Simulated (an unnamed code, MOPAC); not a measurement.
Molecule: CH$_{3}$S, net charge 0, doublet state. SMILES: C[S]
Geometry from a B3LYP-D3(BJ)/def2-TZVP (unnamed code) optimisation:
```
C
H 1 1.0894
H 1 1.0894 2 110.92
H 1 1.0953 2 107.93 3 118.03
S 1 1.7974 2 111.69 4 116.67
```
Charge 0, spin multiplicity 2.

PM7 beside other levels, property by property. Conventions: dispersion terms only where a functional's name holds one; PM7 with its own dispersion and hydrogen-bond terms; open shells spin-unrestricted; frozen cores in correlated levels; each state is the SCF solution reached for its charge and spin; non-relativistic; spin-orbit terms left out. Basis-set limits of correlation are two-point, X^-3; Hartree-Fock from the larger set. The bracket is a focal-point correction in the basis named. Ab initio and DFT rows: single points at B3LYP-D3(BJ) geometries (unnamed code), with unscaled harmonic terms from B3LYP/6-31G* at its own minima, enthalpies of formation by atomisation with measured atoms. Semi-empirical rows: MOPAC heats of formation at their own minima for 298 K; differences of heats of formation at the shared geometry for vertical values.

Measured values: G2/97 table in ASE (Curtiss et al.); they hold spin-orbit and core effects, anharmonicity. Coupled cluster (unnamed code) is a level with limits of its own, used here on species with T1 under 0.025 (0.045 for open shells) and stable references: RI-MP2/CBS(aug-cc-pV(T+d)Z,aug-cc-pV(Q+d)Z)+[CCSD(T)-MP2]/aug-cc-pV(T+d)Z.

```
property                                        PM7 (MOPAC)  AM1 (MOPAC)  PM6 (MOPAC)  wB97X-V/def2-TZVPD (unnamed code)       to compare with
----------------------------------------------  -----------  -----------  -----------  ---------------------------  --------------------
vertical electron affinity to the singlet (eV)         2.29         1.95         2.23                         1.73  1.86 coupled cluster
enthalpy of formation at 298 K (kcal/mol)              26.1         27.5         26.8                         26.9         29.8 measured
vertical ionisation energy to the triplet (eV)         8.70         8.22         8.68                         9.32  9.35 coupled cluster
```

As the rows show:
- vertical electron affinity to the singlet: PM7 lies 0.43 eV above coupled cluster.
- enthalpy of formation at 298 K: PM7 lies 3.7 kcal/mol below the measured value.
- vertical ionisation energy to the triplet: PM7 lies 0.65 eV below coupled cluster.

The properties are those with a value to compare with, at most eight drawn at random. No case is left out for the size of its miss. Left out are saddle points of the reference geometry, anions that the best level run finds unbound, excited spin states, species near biochemistry, cases with under five habitual levels, runs that failed or whose electronic state is in doubt, and table entries that another table contradicts.
